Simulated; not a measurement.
IrO$_{2}$ (rutile): measured values beside static-lattice DFT from the program (plane waves, PAW), each functional on its own relaxed cell.

Basis and source of the measured values:
- a, c: room temperature; as given in Zenji Hiroi, Progress in Solid State Chemistry (2015), arXiv:1503.02262
- ΔH_f: room temperature; 298 K; sources disagree; as given in arXiv:1811.08952

```
quantity        measured  PBEsol
--------------  --------  ------
a (Å)              4.505     ___
c (Å)              3.159     ___
ΔH_f (eV/atom)     -0.84     ___
```

Q: Some entries are withheld; supply them.

A: 
- a (Å), PBEsol: 4.471
- c (Å), PBEsol: 3.154
- ΔH_f (eV/atom), PBEsol: -0.84

Where the basis is not the static lattice, differences also hold thermal and zero-point effects, which the calculations leave out.

The cell was relaxed under the symmetry of its start. Rows with no word on spin ran without spin polarisation. Scalar-relativistic: spin–orbit coupling is off unless named, which matters more the heavier the elements.

Potentials: the later of the program's two PAW sets.

The program is a plane-wave DFT code.

Formation energies count from the lowest solids of the elements computed at the same level, not from gases.
